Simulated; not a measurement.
# CH₇Si₂ radical: single points with varied inputs, part 2 of 2

Gaussian basis; the settings change from run to run. The steps go on from the part before.

## Step 6: PBE0/cc-pVDZ

Options: atoms shaken by 0.15 Å.

in.yaml reads:

```yaml
crystal:
  periodic: [false, false, false]
  atoms:
    - {symbol: Si, position_ang: [-1.302669, 0.715402, -0.643450]}
    - {symbol: C, position_ang: [0.398816, 0.406448, -0.245050]}
    - {symbol: Si, position_ang: [0.603876, -0.517867, 0.996380]}
    - {symbol: H, position_ang: [-2.059349, -0.335347, -0.868550]}
    - {symbol: H, position_ang: [-1.621015, 1.748260, -1.454642]}
    - {symbol: H, position_ang: [0.586488, -0.116126, -1.470794]}
    - {symbol: H, position_ang: [1.069816, 1.357237, -0.310616]}
    - {symbol: H, position_ang: [0.114673, -2.067296, 0.921305]}
    - {symbol: H, position_ang: [0.471501, -0.178313, 2.354869]}
    - {symbol: H, position_ang: [2.102268, -1.188764, 1.015841]}
basis:
  gaussian: {orbitals: cc-pVDZ}
magnetization: {spin_polarized: true, initial_magnetization: 1}
hamiltonian: {xc: {name: PBE0}}
```

Command:

```sh
$ dft run in.yaml --threads 4 --pin off --events-out ev --progress --plain --max-ram 10444MiB
```

The log of the run:

```text
Functional definition: PBE0
  name "PBE0"
  cite "Adamo & Barone, J. Chem. Phys. 110, 6158 (1999) doi:10.1063/1.478522"
  cite "Perdew, Burke & Ernzerhof, Phys. Rev. Lett. 77, 3865 (1996) doi:10.1103/PhysRevLett.77.3865"
  parent pbe
  parameter a = 0.25
  parameter kappa = 0.804
  parameter beta = 0.06672455060314922
  exchange = (1 - a)*pbe_x(kappa = kappa, mu = beta*pi^2/3) + a*exact_x
  correlation = pbe_c(beta = beta)
800 factors; integrals over basis functions are off by at most 1.0e-3 eV
mean field evaluation 1: about -16887.7758 eV, gradient 3.1e1 eV
mean field evaluation 2: about -16884.7205 eV, gradient 3.7e1 eV
mean field evaluation 4: about -16892.4465 eV, gradient 7.8e-1 eV
mean field evaluation 8: about -16892.5804 eV, gradient 6.5e-2 eV
mean field evaluation 16: about -16892.5805 eV, gradient 4.7e-4 eV
mean field -16892.58045536 eV, -620.7908815321 hartree, gradient 5.2e-5 eV, S^2 0.752989; 0 other end points of the search recorded, 0 dependent functions left out
reference -16892.58048530 eV, -620.7908826327 hartree; 21, 20 occupied and 64, 65 virtual orbitals, 800 factors
Total energy: -16892.58048530 eV, -620.7908826327 hartree
```

It took 0.8 s on 4 threads of INTEL XEON PLATINUM 8581C at 2.30GHz, shared host.

⟨S²⟩ 0.753.

## Step 7: wB97/STO-3G

This run has restricted open-shell orbitals, coordinates scaled by 0.92.

in.yaml reads:

```yaml
crystal:
  periodic: [false, false, false]
  atoms:
    - {symbol: Si, position_ang: [-1.322946, 0.756981, -0.531020]}
    - {symbol: C, position_ang: [0.348056, 0.344490, -0.415869]}
    - {symbol: Si, position_ang: [0.724758, -0.672389, 0.923918]}
    - {symbol: H, position_ang: [-2.095587, -0.358046, -0.724615]}
    - {symbol: H, position_ang: [-1.568432, 1.671749, -1.522719]}
    - {symbol: H, position_ang: [0.627930, -0.118472, -1.267787]}
    - {symbol: H, position_ang: [0.889310, 1.190771, -0.345301]}
    - {symbol: H, position_ang: [-0.036228, -1.808879, 0.880678]}
    - {symbol: H, position_ang: [0.464528, -0.019425, 2.097338]}
    - {symbol: H, position_ang: [2.044970, -1.033698, 0.908045]}
basis:
  gaussian: {orbitals: STO-3G}
magnetization: {spin_polarized: false, initial_magnetization: 1}
hamiltonian: {xc: {name: wB97}}
```

Launched as before.

The log of the run, shortened:

```text
Functional definition: wB97
  name "wB97"
  cite "Chai & Head-Gordon, J. Chem. Phys. 128, 084106 (2008) doi:10.1063/1.2834918"
  cite "Becke, J. Chem. Phys. 107, 8554 (1997) doi:10.1063/1.475007"
[...]
  # The coefficients of nought are those of the uniform gas.
[...]
      + integral(e_c_pw_opposite_spin*poly(b97_u_opposite, 1, cos1, cos2, cos3, cos4))
353 factors; integrals over basis functions are off by at most 3.2e-5 eV
184 factors; integrals over basis functions are off by at most 1.4e-6 eV
[...]
mean field -16706.93854378 eV, -613.9686671141 hartree, gradient 1.7e-5 eV, S^2 0.750000; 0 other end points of the search recorded, 0 dependent functions left out
reference -16706.93853766 eV, -613.9686668894 hartree; 21, 20 occupied and 9, 10 virtual orbitals, 353 factors
Total energy: -16706.93853766 eV, -613.9686668894 hartree
```

It took 0.85 s on 4 threads of INTEL XEON PLATINUM 8581C at 2.30GHz, shared host.

## Step 8: MP2/def2-mTZVPP

Options: correlated electrons set to outside_noble_gas.

in.yaml reads:

```yaml
crystal:
  periodic: [false, false, false]
  atoms:
    - {symbol: Si, position_ang: [-1.437985, 0.822805, -0.577196]}
    - {symbol: C, position_ang: [0.378322, 0.374446, -0.452031]}
    - {symbol: Si, position_ang: [0.787780, -0.730857, 1.004259]}
    - {symbol: H, position_ang: [-2.277812, -0.389181, -0.787625]}
    - {symbol: H, position_ang: [-1.704817, 1.817119, -1.655129]}
    - {symbol: H, position_ang: [0.682533, -0.128774, -1.378029]}
    - {symbol: H, position_ang: [0.966641, 1.294316, -0.375327]}
    - {symbol: H, position_ang: [-0.039378, -1.966172, 0.957259]}
    - {symbol: H, position_ang: [0.504922, -0.021114, 2.279715]}
    - {symbol: H, position_ang: [2.222793, -1.123585, 0.987005]}
basis:
  gaussian: {orbitals: def2-mTZVPP}
magnetization: {spin_polarized: true, initial_magnetization: 1}
hamiltonian: {xc: {name: HF}}
correlation: {method: mp2, electrons: outside_noble_gas}
```

Launched as before.

The log of the run:

```text
Functional definition: HF
  name "HF"
  cite "Fock, Z. Phys. 61, 126 (1930) doi:10.1007/BF01340294"
  parent pbe
  exchange = exact_x
  correlation = 0
1021 factors; integrals over basis functions are off by at most 1.6e-3 eV
mean field evaluation 1: about -16863.2767 eV, gradient 1.8e1 eV
mean field evaluation 2: about -16863.2766 eV, gradient 1.8e1 eV
mean field evaluation 4: about -16865.3710 eV, gradient 2.3e0 eV
mean field evaluation 8: about -16865.4316 eV, gradient 7.1e-4 eV
mean field -16865.43160713 eV, -619.7931797618 hartree, gradient 2.4e-6 eV, S^2 0.753747; 0 other end points of the search recorded, 0 dependent functions left out
11 core orbitals not correlated: weight in the atoms' cores, before any rotation towards them, 1.000 or more for the frozen orbitals, at most 0.000 for the correlated occupied ones
reference -16865.43160713 eV, -619.7931797618 hartree; 10, 9 occupied and 87, 88 virtual orbitals, 1021 factors
second order -9.43756334 eV of doubles, -0.00000000 eV of singles
Total energy: -16874.86917047 eV, -620.1400038178 hartree
```

Run time: 0.55 s. Hardware: 4 threads of INTEL XEON PLATINUM 8581C at 2.30GHz, shared host.

⟨S²⟩ 0.754.

## Step 9: B2GP-PLYP/def2-mTZVPP

Options: high accuracy.

in.yaml, as its differences from that of step 8:

```diff
@@ -16,3 +16,4 @@
 magnetization: {spin_polarized: true, initial_magnetization: 1}
-hamiltonian: {xc: {name: HF}}
-correlation: {method: mp2, electrons: outside_noble_gas}
+hamiltonian: {xc: {name: B2GP-PLYP}}
+accuracy: high
+output: {forces: true}
```

Launched as before.

The log of the run, shortened:

```text
Functional definition: B2GP-PLYP
  name "B2GP-PLYP"
  cite "Karton, Tarnopolsky, Lamère, Schatz & Martin, J. Phys. Chem. A 112, 12868 (2008) doi:10.1021/jp801805p"
  cite "Becke, Phys. Rev. A 38, 3098 (1988) doi:10.1103/PhysRevA.38.3098"
  cite "Lee, Yang & Parr, Phys. Rev. B 37, 785 (1988) doi:10.1103/PhysRevB.37.785"
[...]
2309 factors; integrals over basis functions are off by at most 5.2e-9 eV
[...]
mean field -16890.54090624 eV, -620.7159294846 hartree, gradient 6.5e-8 eV, S^2 0.752457; 0 other end points of the search recorded, 0 dependent functions left out
11 core orbitals not correlated: weight in the atoms' cores, before any rotation towards them, 1.000 or more for the frozen orbitals, at most 0.000 for the correlated occupied ones
reference -16890.54092866 eV, -620.7159303083 hartree; 10, 9 occupied and 87, 88 virtual orbitals, 2309 factors
[...]
Atom 0 at    -1.437985     0.822805    -0.577196 Å, force    -0.287949     0.031296    -0.196517 eV/Å
Atom 1 at     0.378322     0.374446    -0.452031 Å, force     0.148421     0.042662    -0.103408 eV/Å
Atom 2 at     0.787780    -0.730857     1.004259 Å, force     0.098794    -0.191398     0.240656 eV/Å
Atom 3 at    -2.277812    -0.389181    -0.787625 Å, force     0.122035     0.181478     0.012185 eV/Å
Atom 4 at    -1.704817     1.817119    -1.655129 Å, force     0.034159    -0.157785     0.147224 eV/Å
Atom 5 at     0.682533    -0.128774    -1.378029 Å, force    -0.023475     0.067573     0.093402 eV/Å
Atom 6 at     0.966641     1.294316    -0.375327 Å, force    -0.051713    -0.101230    -0.026569 eV/Å
Atom 7 at    -0.039378    -1.966172     0.957259 Å, force     0.129155     0.184285     0.014027 eV/Å
Atom 8 at     0.504922    -0.021114     2.279715 Å, force     0.046764    -0.113243    -0.189069 eV/Å
Atom 9 at     2.222793    -1.123585     0.987005 Å, force    -0.216191     0.056363     0.008070 eV/Å
Dipole moment:     0.134992     0.040406    -0.105828 e Å
```

Run time: 8.5 s. Hardware: 4 threads of INTEL XEON PLATINUM 8581C at 2.30GHz, shared host; peak memory 0.9 GiB.

Largest force 0.350 eV/Å, dipole 0.85 D, ⟨S²⟩ 0.752.

## Step 10: B97M-V/aug-pcseg-2

Options: a grid of angular degree 11, high accuracy.

in.yaml, as its differences from that of step 9:

```diff
@@ -14,5 +14,5 @@
 basis:
-  gaussian: {orbitals: def2-mTZVPP}
+  gaussian: {orbitals: aug-pcseg-2, final_grid: {core_spheres: 5, valence_spheres: 4, degree: 11}}
 magnetization: {spin_polarized: true, initial_magnetization: 1}
-hamiltonian: {xc: {name: B2GP-PLYP}}
+hamiltonian: {xc: {name: B97M-V}}
 accuracy: high
```

Same command.

The log of the run, shortened:

```text
Functional definition: B97M-V
  name "B97M-V"
  cite "Mardirossian & Head-Gordon, J. Chem. Phys. 142, 074111 (2015) doi:10.1063/1.4907719"
  cite "Becke, J. Chem. Phys. 107, 8554 (1997) doi:10.1063/1.475007"
  cite "Vydrov & Van Voorhis, J. Chem. Phys. 133, 244103 (2010) doi:10.1063/1.3521275"
  # Of w^i u^j: cxij and so on, Table III.
[...]
  gx(w, u) = cx00 + cx01*u + cx02*u^2 + (cx10 + cx11*u)*w
  gss(w, u) = css00 + css02*u^2 + css10*w + (css32*w^3 + css42*w^4)*u^2
  gos(w, u) = cos00 + cos01*u + cos03*u^3 + cos10*w + cos32*w^3*u^2
[...]
      + integral(e_c_pw_mod_opposite_spin*gos(b97_w_opposite, b97_u_opposite)) + vv10(b, c)
4676 factors; integrals over basis functions are off by at most 3.4e-9 eV
[...]
mean field -16901.80965291 eV, -621.1300482865 hartree, gradient 3.6e-8 eV, S^2 0.753189; 0 other end points of the search recorded, 0 dependent functions left out
[...]
Atom 0 at    -1.437985     0.822805    -0.577196 Å, force     0.044113    -0.070025    -0.007271 eV/Å
Atom 1 at     0.378322     0.374446    -0.452031 Å, force     0.178092     0.117079    -0.037252 eV/Å
Atom 2 at     0.787780    -0.730857     1.004259 Å, force    -0.014485    -0.061540     0.055029 eV/Å
Atom 3 at    -2.277812    -0.389181    -0.787625 Å, force    -0.013018     0.041563    -0.010705 eV/Å
Atom 4 at    -1.704817     1.817119    -1.655129 Å, force     0.006848    -0.025359     0.017148 eV/Å
Atom 5 at     0.682533    -0.128774    -1.378029 Å, force    -0.075280     0.073826     0.166058 eV/Å
Atom 6 at     0.966641     1.294316    -0.375327 Å, force    -0.095654    -0.189946    -0.026283 eV/Å
Atom 7 at    -0.039378    -1.966172     0.957259 Å, force     0.056087     0.067338    -0.027335 eV/Å
Atom 8 at     0.504922    -0.021114     2.279715 Å, force     0.008498     0.000194    -0.093653 eV/Å
Atom 9 at     2.222793    -1.123585     0.987005 Å, force    -0.095201     0.046871    -0.035738 eV/Å
Dipole moment:     0.162884     0.071575    -0.109387 e Å
```

Run time: 24 s. Hardware: 4 threads of INTEL XEON PLATINUM 8581C at 2.30GHz, shared host; peak memory 2.8 GiB.

Largest force 0.216 eV/Å, dipole 1.00 D, ⟨S²⟩ 0.753.

## Step 11: The runs in one table

```csv
level,charge,multiplicity,geometry,functions,energy (eV),time
rPW86-PBE/pcseg-2,0,4,relaxed,196,-16918.969,9 s
wB97X/cc-pVTZ-DK,0,2,shaken,196,-16937.893,4.8 s
B3LYP5/cc-pVTZ,1,1,shaken,196,-16887.668,0.9 s
rPW86-PBE/cc-pVTZ-DK,1,1,shaken,196,-16950.334,1.6 s
PBE0/cc-pVDZ,0,2,shaken,85,-16892.580,0.8 s
wB97/STO-3G,0,2,scaled,30,-16706.939,0.85 s
MP2/def2-mTZVPP,0,2,relaxed,108,-16874.869,0.55 s
B2GP-PLYP/def2-mTZVPP,0,2,relaxed,108,-16894.518,8.5 s
B97M-V/aug-pcseg-2,0,2,relaxed,307,-16901.810,24 s
```

## Step 12: Results

This closing draws on all 2 parts.

```
                                         quantity                     value
                                             runs                         9
                                         quickest   MP2/def2-mTZVPP, 0.55 s
                                          slowest  B97M-V/aug-pcseg-2, 24 s
spread of total energies, same state and geometry                   26.9 eV
                  dipole, same state and geometry            0.85 to 1.00 D
```

In words: B97M-V/aug-pcseg-2 took 43 times as long as MP2/def2-mTZVPP. The jobs differ in tasks and options as well as level. At the PBE0-D4/def2-TZVP geometry and in the same state, runs without warnings or point charges leave forces up to 0.35 eV/Å (B2GP-PLYP/def2-mTZVPP), against 5.8 eV/Å where the atoms were moved.

Hardware for the timed runs behind this: 4 threads of Intel Xeon Platinum 8581C. The machines were shared, and the program was a development build.
